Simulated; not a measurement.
# BNH₃ (doublet): PBE, BLYP, r2SCAN, B97M-V, PBE0, B3LYP, wB97M-V, B2PLYP over vertical spin and charge gaps, def2-QZVPP

How well do these functionals follow the top wave-function level for BNH₃ (doublet) over vertical spin and charge gaps?

Method: def2-QZVPP, all electrons in the functionals, frozen cores in the correlation of double hybrids and RPA; program: unnamed code, Gaussian basis.

To be run: PBE, BLYP, r2SCAN, B97M-V, PBE0, B3LYP, wB97M-V, B2PLYP, at charge 0, doublet; charge 0, quartet; charge 1, singlet; charge 1, triplet.

2 further runs of the same task are left out: 2 set aside as unsound or not needed.

### 1 The geometry

The geometry is a PBE0/def2-TZVP stationary point (not a proven minimum).

5 atoms, charge 0, spin multiplicity 2.

Atoms are counted from 1 here; the program's logs count them from 0.

Bond lengths: B1–N2 1.374 Å, B1–H3 1.195 Å, N2–H4 1.011 Å, N2–H5 1.007 Å. Angles: N2–B1–H3 125.1°, B1–N2–H4 123.7°, B1–N2–H5 123.2°, H4–N2–H5 113.1°.

No dispersion term is added; B97M-V, wB97M-V hold VV10 nonlocal correlation. B3LYP takes the VWN-RPA correlation.

The geometry shown and the zero of energy belong to the point charge 0, doublet. The yardstick, UCCSD(T), and other wave-function levels (R restricted, U unrestricted, valence and pair active spaces) come from earlier runs.

### 2 PBE, charge 0, doublet

in.yaml reads:

```yaml
crystal:
  periodic: [false, false, false]
  atoms:
    - {symbol: B, position_ang: [0.000000, -0.179775, 0.786527]}
    - {symbol: N, position_ang: [0.000000, 0.067403, -0.564987]}
    - {symbol: H, position_ang: [0.000000, 0.657847, 1.639246]}
    - {symbol: H, position_ang: [0.000000, 0.995722, -0.965199]}
    - {symbol: H, position_ang: [0.000000, -0.661987, -1.258945]}
basis:
  gaussian: {orbitals: "def2-QZVPP.json"}
magnetization: {spin_polarized: true, initial_magnetization: 1}
hamiltonian: {xc: {name: PBE}}
output: {orbitals: {seedname: orbitals}}
```

On the command line:

```console
$ dft run in.yaml --threads 1 --pin off --events-out ev --progress --plain --max-ram 2393MiB
```

Log, cut to the lines that bear on the results:

```text
Functional definition: PBE
  name "PBE"
  cite "Perdew, Burke & Ernzerhof, Phys. Rev. Lett. 77, 3865 (1996) doi:10.1103/PhysRevLett.77.3865"
  parent pbe
[...]
562 factors; their error is unknown
[...]
mean field -2211.95063043 eV, -81.2876863543 hartree, gradient 4.8e-5 eV, S^2 0.753299; 0 other end points of the search recorded, 0 dependent functions left out
reference -2211.95067498 eV, -81.2876879916 hartree; 8, 7 occupied and 196, 197 virtual orbitals, 562 factors
Total energy: -2211.95067498 eV, -81.2876879916 hartree
```

It took 4.3 s on 1 thread of Arm Neoverse V1, shared host; peak memory 0.28 GiB.

From the report: ⟨S²⟩ of the determinant 0.753 (pure doublet: 0.75).

### 3 PBE, charge 0, quartet

Edit in.yaml of step 2 so:

```diff
@@ -10,3 +10,3 @@
   gaussian: {orbitals: "def2-QZVPP.json"}
-magnetization: {spin_polarized: true, initial_magnetization: 1}
+magnetization: {spin_polarized: true, initial_magnetization: 3}
 hamiltonian: {xc: {name: PBE}}
```

The command is unchanged.

Log, cut to the lines that bear on the results:

```text
Functional definition: PBE
  name "PBE"
  cite "Perdew, Burke & Ernzerhof, Phys. Rev. Lett. 77, 3865 (1996) doi:10.1103/PhysRevLett.77.3865"
  parent pbe
[...]
562 factors; their error is unknown
[...]
mean field -2205.62491609 eV, -81.0552206401 hartree, gradient 1.4e-5 eV, S^2 3.755152; 16 other end points of the search recorded, 0 dependent functions left out
reference -2205.62496405 eV, -81.0552224026 hartree; 9, 6 occupied and 195, 198 virtual orbitals, 562 factors
Total energy: -2205.62496405 eV, -81.0552224026 hartree
```

It took 33 s on 1 thread of Arm Neoverse V1, shared host; peak memory 0.36 GiB.

From the report: ⟨S²⟩ of the determinant 3.755 (pure quartet: 3.75).

From charge 0, doublet: +6.326 eV.

### 4 PBE, charge 1, singlet

Edit in.yaml of step 3 so:

```diff
@@ -10,3 +10,3 @@
   gaussian: {orbitals: "def2-QZVPP.json"}
-magnetization: {spin_polarized: true, initial_magnetization: 3}
+total_charge: 1
 hamiltonian: {xc: {name: PBE}}
```

Same command.

Log, cut to the lines that bear on the results:

```text
Functional definition: PBE
  name "PBE"
  cite "Perdew, Burke & Ernzerhof, Phys. Rev. Lett. 77, 3865 (1996) doi:10.1103/PhysRevLett.77.3865"
  parent pbe
[...]
562 factors; their error is unknown
[...]
mean field -2203.84139033 eV, -80.9896772774 hartree, gradient 8.9e-5 eV, S^2 0.000000; 0 other end points of the search recorded, 0 dependent functions left out
reference -2203.84142207 eV, -80.9896784437 hartree; 7, 7 occupied and 197, 197 virtual orbitals, 562 factors
Total energy: -2203.84142207 eV, -80.9896784437 hartree
```

Run time: 2 s. Hardware: 1 thread of Arm Neoverse V1, shared host.

From charge 0, doublet: +8.109 eV.

### 5 PBE, charge 1, triplet

Edit in.yaml of step 4 so:

```diff
@@ -11,2 +11,3 @@
 total_charge: 1
+magnetization: {spin_polarized: true, initial_magnetization: 2}
 hamiltonian: {xc: {name: PBE}}
```

The command is unchanged.

Log, cut to the lines that bear on the results:

```text
Functional definition: PBE
  name "PBE"
  cite "Perdew, Burke & Ernzerhof, Phys. Rev. Lett. 77, 3865 (1996) doi:10.1103/PhysRevLett.77.3865"
  parent pbe
[...]
562 factors; their error is unknown
[...]
mean field -2200.21743645 eV, -80.8564994284 hartree, gradient 1.8e-6 eV, S^2 2.002866; 7 other end points of the search recorded, 0 dependent functions left out
reference -2200.21747598 eV, -80.8565008814 hartree; 8, 6 occupied and 196, 198 virtual orbitals, 562 factors
Total energy: -2200.21747598 eV, -80.8565008814 hartree
```

It took 19 s on 1 thread of Arm Neoverse V1, shared host; peak memory 0.3 GiB.

From the report: ⟨S²⟩ of the determinant 2.003 (pure triplet: 2.00).

From charge 0, doublet: +11.733 eV.

### 6 BLYP, charge 0, doublet

Edit in.yaml of step 5 so:

```diff
@@ -10,5 +10,3 @@
   gaussian: {orbitals: "def2-QZVPP.json"}
-total_charge: 1
-magnetization: {spin_polarized: true, initial_magnetization: 2}
-hamiltonian: {xc: {name: PBE}}
-output: {orbitals: {seedname: orbitals}}
+magnetization: {spin_polarized: true, initial_magnetization: 1}
+hamiltonian: {xc: {name: BLYP}}
```

The command is unchanged.

Log, cut to the lines that bear on the results:

```text
Functional definition: BLYP
  name "BLYP"
  cite "Becke, Phys. Rev. A 38, 3098 (1988) doi:10.1103/PhysRevA.38.3098"
  cite "Lee, Yang & Parr, Phys. Rev. B 37, 785 (1988) doi:10.1103/PhysRevB.37.785"
[...]
562 factors; their error is unknown
[...]
mean field -2214.21756900 eV, -81.3709948102 hartree, gradient 3.9e-5 eV, S^2 0.752173; 0 other end points of the search recorded, 0 dependent functions left out
reference -2214.21786656 eV, -81.3710057451 hartree; 8, 7 occupied and 196, 197 virtual orbitals, 562 factors
Total energy: -2214.21786656 eV, -81.3710057451 hartree
```

Run time: 5.5 s. Hardware: 1 thread of Arm Neoverse V1, shared host; peak memory 0.28 GiB.

From the report: ⟨S²⟩ of the determinant 0.752 (pure doublet: 0.75).

### 7 BLYP, charge 0, quartet

Edit in.yaml of step 6 so:

```diff
@@ -10,3 +10,3 @@
   gaussian: {orbitals: "def2-QZVPP.json"}
-magnetization: {spin_polarized: true, initial_magnetization: 1}
+magnetization: {spin_polarized: true, initial_magnetization: 3}
 hamiltonian: {xc: {name: BLYP}}
```

Same command.

Log, cut to the lines that bear on the results:

```text
Functional definition: BLYP
  name "BLYP"
  cite "Becke, Phys. Rev. A 38, 3098 (1988) doi:10.1103/PhysRevA.38.3098"
  cite "Lee, Yang & Parr, Phys. Rev. B 37, 785 (1988) doi:10.1103/PhysRevB.37.785"
[...]
562 factors; their error is unknown
[...]
mean field -2207.73769770 eV, -81.1328639322 hartree, gradient 1.7e-5 eV, S^2 3.754082; 16 other end points of the search recorded, 0 dependent functions left out
reference -2207.73799426 eV, -81.1328748303 hartree; 9, 6 occupied and 195, 198 virtual orbitals, 562 factors
Total energy: -2207.73799426 eV, -81.1328748303 hartree
```

Run time: 35 s. Hardware: 1 thread of Arm Neoverse V1, shared host; peak memory 0.35 GiB.

From the report: ⟨S²⟩ of the determinant 3.754 (pure quartet: 3.75).

From charge 0, doublet: +6.480 eV.

### 8 BLYP, charge 1, singlet

Edit in.yaml of step 7 so:

```diff
@@ -10,3 +10,3 @@
   gaussian: {orbitals: "def2-QZVPP.json"}
-magnetization: {spin_polarized: true, initial_magnetization: 3}
+total_charge: 1
 hamiltonian: {xc: {name: BLYP}}
```

Same command.

Log, cut to the lines that bear on the results:

```text
Functional definition: BLYP
  name "BLYP"
  cite "Becke, Phys. Rev. A 38, 3098 (1988) doi:10.1103/PhysRevA.38.3098"
  cite "Lee, Yang & Parr, Phys. Rev. B 37, 785 (1988) doi:10.1103/PhysRevB.37.785"
[...]
562 factors; their error is unknown
[...]
mean field -2206.25081108 eV, -81.0782218565 hartree, gradient 8.6e-6 eV, S^2 0.000000; 0 other end points of the search recorded, 0 dependent functions left out
reference -2206.25105894 eV, -81.0782309655 hartree; 7, 7 occupied and 197, 197 virtual orbitals, 562 factors
Total energy: -2206.25105894 eV, -81.0782309655 hartree
```

Wall time 2.6 s (1 thread of Arm Neoverse V1, shared host).

From charge 0, doublet: +7.967 eV.

### 9 BLYP, charge 1, triplet

Edit in.yaml of step 8 so:

```diff
@@ -11,2 +11,3 @@
 total_charge: 1
+magnetization: {spin_polarized: true, initial_magnetization: 2}
 hamiltonian: {xc: {name: BLYP}}
```

Same command.

Log, cut to the lines that bear on the results:

```text
Functional definition: BLYP
  name "BLYP"
  cite "Becke, Phys. Rev. A 38, 3098 (1988) doi:10.1103/PhysRevA.38.3098"
  cite "Lee, Yang & Parr, Phys. Rev. B 37, 785 (1988) doi:10.1103/PhysRevB.37.785"
[...]
562 factors; their error is unknown
[...]
mean field -2202.58975007 eV, -80.9436803463 hartree, gradient 2.9e-6 eV, S^2 2.002411; 7 other end points of the search recorded, 0 dependent functions left out
reference -2202.59001819 eV, -80.9436901993 hartree; 8, 6 occupied and 196, 198 virtual orbitals, 562 factors
Total energy: -2202.59001819 eV, -80.9436901993 hartree
```

It took 22 s on 1 thread of Arm Neoverse V1, shared host; peak memory 0.35 GiB.

From the report: ⟨S²⟩ of the determinant 2.002 (pure triplet: 2.00).

From charge 0, doublet: +11.628 eV.

### 10 r2SCAN, charge 0, doublet

Edit in.yaml of step 9 so:

```diff
@@ -10,4 +10,3 @@
   gaussian: {orbitals: "def2-QZVPP.json"}
-total_charge: 1
-magnetization: {spin_polarized: true, initial_magnetization: 2}
-hamiltonian: {xc: {name: BLYP}}
+magnetization: {spin_polarized: true, initial_magnetization: 1}
+hamiltonian: {xc: {name: r2SCAN}}
```

The command is unchanged.

Log, cut to the lines that bear on the results:

```text
Functional definition: r2SCAN
  name "r2SCAN"
  cite "Furness, Kaplan, Ning, Perdew & Sun, J. Phys. Chem. Lett. 11, 8208 (2020) doi:10.1021/acs.jpclett.0c02405"
  cite "Furness, Kaplan, Ning, Perdew & Sun, J. Phys. Chem. Lett. 11, 9248 (2020) doi:10.1021/acs.jpclett.0c03077"
  parent r2scan
[...]
562 factors; their error is unknown
[...]
mean field -2213.72384254 eV, -81.3528506973 hartree, gradient 1.3e-5 eV, S^2 0.754573; 0 other end points of the search recorded, 0 dependent functions left out
reference -2213.72385963 eV, -81.3528513256 hartree; 8, 7 occupied and 196, 197 virtual orbitals, 562 factors
Total energy: -2213.72385963 eV, -81.3528513256 hartree
```

Run time: 8.5 s. Hardware: 1 thread of Arm Neoverse V1, shared host; peak memory 0.31 GiB.

From the report: ⟨S²⟩ of the determinant 0.755 (pure doublet: 0.75).

### 11 r2SCAN, charge 0, quartet

Edit in.yaml of step 10 so:

```diff
@@ -10,3 +10,3 @@
   gaussian: {orbitals: "def2-QZVPP.json"}
-magnetization: {spin_polarized: true, initial_magnetization: 1}
+magnetization: {spin_polarized: true, initial_magnetization: 3}
 hamiltonian: {xc: {name: r2SCAN}}
```

The command is unchanged.

Log, cut to the lines that bear on the results:

```text
Functional definition: r2SCAN
  name "r2SCAN"
  cite "Furness, Kaplan, Ning, Perdew & Sun, J. Phys. Chem. Lett. 11, 8208 (2020) doi:10.1021/acs.jpclett.0c02405"
  cite "Furness, Kaplan, Ning, Perdew & Sun, J. Phys. Chem. Lett. 11, 9248 (2020) doi:10.1021/acs.jpclett.0c03077"
  parent r2scan
[...]
562 factors; their error is unknown
[...]
mean field -2207.62497118 eV, -81.1287213087 hartree, gradient 2.3e-5 eV, S^2 3.760302; 10 other end points of the search recorded, 0 dependent functions left out
reference -2207.62499067 eV, -81.1287220253 hartree; 9, 6 occupied and 195, 198 virtual orbitals, 562 factors
Total energy: -2207.62499067 eV, -81.1287220253 hartree
```

Wall time 40 s (1 thread of Arm Neoverse V1, shared host); peak memory 0.38 GiB.

From the report: ⟨S²⟩ of the determinant 3.760 (pure quartet: 3.75).

From charge 0, doublet: +6.099 eV.

### 12 r2SCAN, charge 1, singlet

Edit in.yaml of step 11 so:

```diff
@@ -10,3 +10,3 @@
   gaussian: {orbitals: "def2-QZVPP.json"}
-magnetization: {spin_polarized: true, initial_magnetization: 3}
+total_charge: 1
 hamiltonian: {xc: {name: r2SCAN}}
```

The command is unchanged.

Log, cut to the lines that bear on the results:

```text
Functional definition: r2SCAN
  name "r2SCAN"
  cite "Furness, Kaplan, Ning, Perdew & Sun, J. Phys. Chem. Lett. 11, 8208 (2020) doi:10.1021/acs.jpclett.0c02405"
  cite "Furness, Kaplan, Ning, Perdew & Sun, J. Phys. Chem. Lett. 11, 9248 (2020) doi:10.1021/acs.jpclett.0c03077"
  parent r2scan
[...]
562 factors; their error is unknown
[...]
mean field -2205.48621595 eV, -81.0501235038 hartree, gradient 5.2e-5 eV, S^2 0.000000; 0 other end points of the search recorded, 0 dependent functions left out
reference -2205.48622510 eV, -81.0501238400 hartree; 7, 7 occupied and 197, 197 virtual orbitals, 562 factors
Total energy: -2205.48622510 eV, -81.0501238400 hartree
```

Run time: 4.1 s. Hardware: 1 thread of Arm Neoverse V1, shared host.

From charge 0, doublet: +8.238 eV.

### 13 r2SCAN, charge 1, triplet

Edit in.yaml of step 12 so:

```diff
@@ -11,2 +11,3 @@
 total_charge: 1
+magnetization: {spin_polarized: true, initial_magnetization: 2}
 hamiltonian: {xc: {name: r2SCAN}}
```

Launched as before.

Log, cut to the lines that bear on the results:

```text
Functional definition: r2SCAN
  name "r2SCAN"
  cite "Furness, Kaplan, Ning, Perdew & Sun, J. Phys. Chem. Lett. 11, 8208 (2020) doi:10.1021/acs.jpclett.0c02405"
  cite "Furness, Kaplan, Ning, Perdew & Sun, J. Phys. Chem. Lett. 11, 9248 (2020) doi:10.1021/acs.jpclett.0c03077"
  parent r2scan
[...]
562 factors; their error is unknown
[...]
mean field -2202.21598981 eV, -80.9299449098 hartree, gradient 1.6e-5 eV, S^2 2.005215; 4 other end points of the search recorded, 0 dependent functions left out
reference -2202.21600337 eV, -80.9299454080 hartree; 8, 6 occupied and 196, 198 virtual orbitals, 562 factors
Total energy: -2202.21600337 eV, -80.9299454080 hartree
```

Wall time 23 s (1 thread of Arm Neoverse V1, shared host); peak memory 0.34 GiB.

From the report: ⟨S²⟩ of the determinant 2.005 (pure triplet: 2.00).

From charge 0, doublet: +11.508 eV.

### 14 B97M-V, charge 0, doublet

Edit in.yaml of step 13 so:

```diff
@@ -10,4 +10,3 @@
   gaussian: {orbitals: "def2-QZVPP.json"}
-total_charge: 1
-magnetization: {spin_polarized: true, initial_magnetization: 2}
-hamiltonian: {xc: {name: r2SCAN}}
+magnetization: {spin_polarized: true, initial_magnetization: 1}
+hamiltonian: {xc: {name: B97M-V}}
```

Launched as before.

Log, cut to the lines that bear on the results:

```text
Functional definition: B97M-V
  name "B97M-V"
  cite "Mardirossian & Head-Gordon, J. Chem. Phys. 142, 074111 (2015) doi:10.1063/1.4907719"
  cite "Becke, J. Chem. Phys. 107, 8554 (1997) doi:10.1063/1.475007"
  cite "Vydrov & Van Voorhis, J. Chem. Phys. 133, 244103 (2010) doi:10.1063/1.3521275"
  # Of w^i u^j: cxij and so on, Table III.
[...]
  gx(w, u) = cx00 + cx01*u + cx02*u^2 + (cx10 + cx11*u)*w
[...]
  gos(w, u) = cos00 + cos01*u + cos03*u^3 + cos10*w + cos32*w^3*u^2
[...]
      + integral(e_c_pw_mod_opposite_spin*gos(b97_w_opposite, b97_u_opposite)) + vv10(b, c)
562 factors; their error is unknown
[...]
mean field -2214.95977180 eV, -81.3982702600 hartree, gradient 4.5e-5 eV, S^2 0.754650; 0 other end points of the search recorded, 0 dependent functions left out
reference -2214.95983507 eV, -81.3982725852 hartree; 8, 7 occupied and 196, 197 virtual orbitals, 562 factors
Total energy: -2214.95983507 eV, -81.3982725852 hartree
```

It took 15 s on 1 thread of Arm Neoverse V1, shared host; peak memory 0.36 GiB.

From the report: ⟨S²⟩ of the determinant 0.755 (pure doublet: 0.75).

### 15 B97M-V, charge 0, quartet

Edit in.yaml of step 14 so:

```diff
@@ -10,3 +10,3 @@
   gaussian: {orbitals: "def2-QZVPP.json"}
-magnetization: {spin_polarized: true, initial_magnetization: 1}
+magnetization: {spin_polarized: true, initial_magnetization: 3}
 hamiltonian: {xc: {name: B97M-V}}
```

Same command.

Log, cut to the lines that bear on the results:

```text
Functional definition: B97M-V
  name "B97M-V"
  cite "Mardirossian & Head-Gordon, J. Chem. Phys. 142, 074111 (2015) doi:10.1063/1.4907719"
  cite "Becke, J. Chem. Phys. 107, 8554 (1997) doi:10.1063/1.475007"
  cite "Vydrov & Van Voorhis, J. Chem. Phys. 133, 244103 (2010) doi:10.1063/1.3521275"
  # Of w^i u^j: cxij and so on, Table III.
[...]
  gx(w, u) = cx00 + cx01*u + cx02*u^2 + (cx10 + cx11*u)*w
[...]
  gos(w, u) = cos00 + cos01*u + cos03*u^3 + cos10*w + cos32*w^3*u^2
[...]
      + integral(e_c_pw_mod_opposite_spin*gos(b97_w_opposite, b97_u_opposite)) + vv10(b, c)
562 factors; their error is unknown
[...]
mean field -2208.62877179 eV, -81.1656103010 hartree, gradient 2.2e-5 eV, S^2 3.758745; 12 other end points of the search recorded, 0 dependent functions left out
reference -2208.62883887 eV, -81.1656127660 hartree; 9, 6 occupied and 195, 198 virtual orbitals, 562 factors
Total energy: -2208.62883887 eV, -81.1656127660 hartree
```

Run time: 1.9 min. Hardware: 1 thread of Arm Neoverse V1, shared host; peak memory 0.54 GiB.

From the report: ⟨S²⟩ of the determinant 3.759 (pure quartet: 3.75).

From charge 0, doublet: +6.331 eV.

### 16 B97M-V, charge 1, singlet

Edit in.yaml of step 15 so:

```diff
@@ -10,3 +10,3 @@
   gaussian: {orbitals: "def2-QZVPP.json"}
-magnetization: {spin_polarized: true, initial_magnetization: 3}
+total_charge: 1
 hamiltonian: {xc: {name: B97M-V}}
```

Same command.

Log, cut to the lines that bear on the results:

```text
Functional definition: B97M-V
  name "B97M-V"
  cite "Mardirossian & Head-Gordon, J. Chem. Phys. 142, 074111 (2015) doi:10.1063/1.4907719"
  cite "Becke, J. Chem. Phys. 107, 8554 (1997) doi:10.1063/1.475007"
  cite "Vydrov & Van Voorhis, J. Chem. Phys. 133, 244103 (2010) doi:10.1063/1.3521275"
  # Of w^i u^j: cxij and so on, Table III.
[...]
  gx(w, u) = cx00 + cx01*u + cx02*u^2 + (cx10 + cx11*u)*w
[...]
  gos(w, u) = cos00 + cos01*u + cos03*u^3 + cos10*w + cos32*w^3*u^2
[...]
      + integral(e_c_pw_mod_opposite_spin*gos(b97_w_opposite, b97_u_opposite)) + vv10(b, c)
562 factors; their error is unknown
[...]
mean field -2206.93061866 eV, -81.1032043246 hartree, gradient 1.4e-5 eV, S^2 0.000000; 0 other end points of the search recorded, 0 dependent functions left out
reference -2206.93066301 eV, -81.1032059542 hartree; 7, 7 occupied and 197, 197 virtual orbitals, 562 factors
Total energy: -2206.93066301 eV, -81.1032059542 hartree
```

Run time: 12 s. Hardware: 1 thread of Arm Neoverse V1, shared host.

From charge 0, doublet: +8.029 eV.

### 17 B97M-V, charge 1, triplet

Edit in.yaml of step 16 so:

```diff
@@ -11,2 +11,3 @@
 total_charge: 1
+magnetization: {spin_polarized: true, initial_magnetization: 2}
 hamiltonian: {xc: {name: B97M-V}}
```

Same command.

Log, cut to the lines that bear on the results:

```text
Functional definition: B97M-V
  name "B97M-V"
  cite "Mardirossian & Head-Gordon, J. Chem. Phys. 142, 074111 (2015) doi:10.1063/1.4907719"
  cite "Becke, J. Chem. Phys. 107, 8554 (1997) doi:10.1063/1.475007"
  cite "Vydrov & Van Voorhis, J. Chem. Phys. 133, 244103 (2010) doi:10.1063/1.3521275"
  # Of w^i u^j: cxij and so on, Table III.
[...]
  gx(w, u) = cx00 + cx01*u + cx02*u^2 + (cx10 + cx11*u)*w
[...]
  gos(w, u) = cos00 + cos01*u + cos03*u^3 + cos10*w + cos32*w^3*u^2
[...]
      + integral(e_c_pw_mod_opposite_spin*gos(b97_w_opposite, b97_u_opposite)) + vv10(b, c)
562 factors; their error is unknown
[...]
mean field -2203.36350071 eV, -80.9721151577 hartree, gradient 2.5e-5 eV, S^2 2.004490; 4 other end points of the search recorded, 0 dependent functions left out
reference -2203.36355691 eV, -80.9721172229 hartree; 8, 6 occupied and 196, 198 virtual orbitals, 562 factors
Total energy: -2203.36355691 eV, -80.9721172229 hartree
```

Run time: 35 s. Hardware: 1 thread of Arm Neoverse V1, shared host; peak memory 0.39 GiB.

From the report: ⟨S²⟩ of the determinant 2.004 (pure triplet: 2.00).

From charge 0, doublet: +11.596 eV.

### 18 PBE0, charge 0, doublet

Edit in.yaml of step 17 so:

```diff
@@ -10,4 +10,4 @@
   gaussian: {orbitals: "def2-QZVPP.json"}
-total_charge: 1
-magnetization: {spin_polarized: true, initial_magnetization: 2}
-hamiltonian: {xc: {name: B97M-V}}
+magnetization: {spin_polarized: true, initial_magnetization: 1}
+hamiltonian: {xc: {name: PBE0}}
+output: {orbitals: {seedname: orbitals}}
```

Same command.

Log, cut to the lines that bear on the results:

```text
Functional definition: PBE0
  name "PBE0"
  cite "Adamo & Barone, J. Chem. Phys. 110, 6158 (1999) doi:10.1063/1.478522"
  cite "Perdew, Burke & Ernzerhof, Phys. Rev. Lett. 77, 3865 (1996) doi:10.1103/PhysRevLett.77.3865"
  parent pbe
[...]
562 factors; their error is unknown
[...]
mean field -2212.23352188 eV, -81.2980824232 hartree, gradient 1.5e-5 eV, S^2 0.753497; 0 other end points of the search recorded, 0 dependent functions left out
reference -2212.23355455 eV, -81.2980836238 hartree; 8, 7 occupied and 196, 197 virtual orbitals, 562 factors
Total energy: -2212.23355455 eV, -81.2980836238 hartree
```

Run time: 4.9 s. Hardware: 1 thread of Arm Neoverse V1, shared host; peak memory 0.29 GiB.

From the report: ⟨S²⟩ of the determinant 0.753 (pure doublet: 0.75).

### 19 PBE0, charge 0, quartet

Edit in.yaml of step 18 so:

```diff
@@ -10,3 +10,3 @@
   gaussian: {orbitals: "def2-QZVPP.json"}
-magnetization: {spin_polarized: true, initial_magnetization: 1}
+magnetization: {spin_polarized: true, initial_magnetization: 3}
 hamiltonian: {xc: {name: PBE0}}
```

The command is unchanged.

Log, cut to the lines that bear on the results:

```text
Functional definition: PBE0
  name "PBE0"
  cite "Adamo & Barone, J. Chem. Phys. 110, 6158 (1999) doi:10.1063/1.478522"
  cite "Perdew, Burke & Ernzerhof, Phys. Rev. Lett. 77, 3865 (1996) doi:10.1103/PhysRevLett.77.3865"
  parent pbe
[...]
562 factors; their error is unknown
[...]
mean field -2206.04559345 eV, -81.0706802477 hartree, gradient 1.8e-5 eV, S^2 3.756958; 2 other end points of the search recorded, 0 dependent functions left out
reference -2206.04563000 eV, -81.0706815912 hartree; 9, 6 occupied and 195, 198 virtual orbitals, 562 factors
Total energy: -2206.04563000 eV, -81.0706815912 hartree
```

Run time: 7 s. Hardware: 1 thread of Arm Neoverse V1, shared host; peak memory 0.29 GiB.

From the report: ⟨S²⟩ of the determinant 3.757 (pure quartet: 3.75).

From charge 0, doublet: +6.188 eV.

(Part 1 of 2 ends here.)
